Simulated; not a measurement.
fcc Au, relaxed (plane waves) with several density functionals, some with a dispersion correction (D3, D4) or nonlocal correlation (rVV10). Each gives its own volume and its own bulk modulus:

```tsv
level	V0 (Å³/atom)	bulk modulus B0 (GPa)	ln V0	ln B0
PBEsol-D3(BJ)	16.449	198.6	2.8003	5.2913
LDA	16.576	193.9	2.8080	5.2673
PBE-D3(BJ)	17.262	162.4	2.8485	5.0901
PBE-D4	17.322	161.6	2.8520	5.0851
rVV10	18.495	134.3	2.9175	4.9001
RPBE	18.504	121.0	2.9180	4.7958
```

**Question.** Fit a straight line to ln B0 against ln V0. What does it predict for PBEsol, whose volume is 17.014 Å³/atom?

**Answer.** With x = ln V0 and y = ln B0: means 2.85738 and 5.07162; Σ(Δx Δy) = -0.04947, Σ(Δx²) = 0.01309, so the slope is -3.78. At x = 2.8340 the line gives y = 5.07162 + (-3.78) × (2.8340 − 2.85738) = 5.1600, or 174.2 GPa. The run with PBEsol gives 174.4 GPa, +0.1 % from the line. The rows used scatter about it by up to 5.7 %, while the largest value lies 64 % above the smallest.

Measured: 182 GPa (measured, 0 K value with the zero-point phonon effect removed, our sources range from 175 to 182; as tabulated in Mejia-Rodriguez and Trickey (2018), arXiv:1807.09216).

The program's density-functional and Hartree–Fock values are scalar-relativistic unless marked +SOC, with PAW data made under PBE.

The program is a code for electronic structure.
